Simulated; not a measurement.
With PBE in a plane-wave PAW code, W in the bcc (W type) structure (Im-3m) relaxes to a = 3.184 Å.

Electronic character: metallic (no gap).

Measured, for comparison: a (Å) 3.160 [static lattice; 0 K; as given in Daniel Mejia-Rodriguez, S. B. Trickey, Physical review. B. (2018), arXiv:1807.09216] against 3.184. The calculation is for a static lattice.

The PBE relaxation kept the symmetry of its start. No spin polarisation was allowed. Spin–orbit coupling is left out wherever it is not named.

Potentials: the earlier of the program's two PAW sets.
